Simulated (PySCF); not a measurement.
# C2H4 (ethylene) at CCSD(T)/STO-3G

Aim: the vertical ionisation energy of C2H4 (ethylene) at CCSD(T)/STO-3G, from 2 runs. Input form: a Python script.

The calculation is run with PySCF 2.14.0.

4 further runs of the same task are left out: 4 set aside as unsound or not needed.

**The experiment to reproduce.**

From NIST CCCBDB, for the gas: vertical ionisation energy 10.68 eV.

The results are compared with them further down.

## (1) The system as given

The species is C2H4 (6 atoms), meant as a singlet with charge 0. As SMILES, `C=C`. The shape is that of a PBE0-D4/def2-TZVP optimisation.

Bond lengths: C1–C2 1.323 Å, C1–H3 1.085 Å, C1–H4 1.085 Å, C2–H5 1.085 Å, C2–H6 1.085 Å. Angles: C1–C2–H5 121.7°, C1–C2–H6 121.7°, C2–C1–H3 121.7°, C2–C1–H4 121.7°, H5–C2–H6 116.7°, H3–C1–H4 116.7°.

## (2) A single-point energy at CCSD(T)/STO-3G

calc.py

```python
from pyscf import gto, scf, cc

mol = gto.Mole()
mol.atom = '''
C     -0.165238    -1.209311    -0.269891
C      0.165332     1.209311     0.269872
H      0.060433    -2.669692     1.150730
H     -0.675464    -1.831334    -2.155233
H     -0.060641     2.669692    -1.150673
H      0.675596     1.831315     2.155195
'''
mol.verbose = 3
mol.spin = 0
mol.basis = 'sto-3g'
mol.unit = 'bohr'
mol.max_memory = 1860
mol.build()

myscf = scf.RHF(mol)
myscf.conv_tol = 1e-10
myscf.kernel()
if not myscf.converged:
    myscf = myscf.newton().run(myscf.mo_coeff, myscf.mo_occ)

mycc = cc.CCSD(myscf, frozen=2)
mycc.kernel()
e_t = mycc.ccsd_t()
energy = mycc.e_tot + e_t
print('E(%s) = %.9f' % ('CCSD(T)', energy))
```

Run with:

```console
$ OMP_NUM_THREADS=1 python calc.py
```

Standard output:

```text
converged SCF energy = -77.0734365909576
E(CCSD) = -77.23235570466544  E_corr = -0.1589191137077995
CCSD(T) correction = -0.00064533352465887
E(CCSD(T)) = -77.233001038
```

It took 0.7 s on 1 thread of Arm Neoverse V1, shared host; peak memory 0.1 GiB.

## (3) The doublet cation

mol.xyz

```xyz
6
C2H4
C     -0.087440    -0.639940    -0.142820
C      0.087490     0.639940     0.142810
H      0.031980    -1.412740     0.608940
H     -0.357440    -0.969100    -1.140500
H     -0.032090     1.412740    -0.608910
H      0.357510     0.969090     1.140480
```

input.py

```python
from pyscf import gto, scf, cc

molecule = gto.M(
    atom='mol.xyz',
    basis='sto-3g',
    charge=1,
    spin=1,
    max_memory=1860,
    verbose=3,
)

mf = scf.UHF(molecule)
mf.conv_tol = 1e-10
mf.kernel()
if not mf.converged:
    mf = mf.newton().run(mf.mo_coeff, mf.mo_occ)

mycc = cc.CCSD(mf, frozen=2)
mycc.kernel()
e_t = mycc.ccsd_t()
e_tot = mycc.e_tot + e_t
print('E = %.10f Eh' % e_tot)
```

Run with:

```console
$ OMP_NUM_THREADS=1 python input.py
```

Standard output:

```text
converged SCF energy = -76.7824405166198  <S^2> = 0.7539983  2S+1 = 2.0039943
E(UCCSD) = -76.89423367010775  E_corr = -0.1117931534879534
UCCSD(T) correction = -0.000727037827533049
E = -76.8949607079 Eh
```

Run time: 0.76 s. Hardware: 1 thread of Arm Neoverse V1, shared host; peak memory 0.1 GiB.

## (4) Summary of results

At CCSD(T)/STO-3G, 2 core orbitals frozen:

| quantity | value |
| --- | --- |
| singlet C2H4: total energy | -77.23300 Eh |
| singlet C2H4: dipole moment (Hartree–Fock density) | 0.00 D |
| singlet C2H4: HOMO energy (Hartree–Fock orbitals) | -8.95 eV |
| singlet C2H4: LUMO energy (Hartree–Fock orbitals) | 8.78 eV |
| singlet C2H4: HOMO–LUMO gap (Hartree–Fock orbitals) | 17.73 eV |
| singlet C2H4: correlation energy (2 core orbitals frozen) | -159.6 mEh |
| singlet C2H4: (T) correction | -0.65 mEh |
| singlet C2H4: T1 diagnostic | 0.001 |
| doublet cation: total energy | -76.89496 Eh |
| doublet cation: HOMO energy (Hartree–Fock orbitals) (highest over α and β) | -20.89 eV |
| doublet cation: LUMO energy (Hartree–Fock orbitals) (lowest over α and β) | -6.88 eV |
| doublet cation: correlation energy (2 core orbitals frozen) | -112.5 mEh |
| doublet cation: (T) correction | -0.73 mEh |
| doublet cation: ⟨S²⟩ of the reference determinant | 0.754 |
| doublet cation: T1 diagnostic | 0.003 |
| vertical ionisation energy (to the doublet cation) | 9.199 eV |

The vertical ionisation energy comes to 9.20 eV (888 kJ/mol). The measured vertical value is 10.68 eV (NIST CCCBDB): this level is 1.48 eV (14 %) too low. In a minimal basis such a difference can be off by several eV, whatever the method. The triples (singlet C2H4) make up 0.4 % of the correlation energy. Mulliken charges (doublet cation) of the mean-field density run from +0.08 on C1 to +0.21 on H3. The triples (doublet cation) make up 0.6 % of the correlation energy.
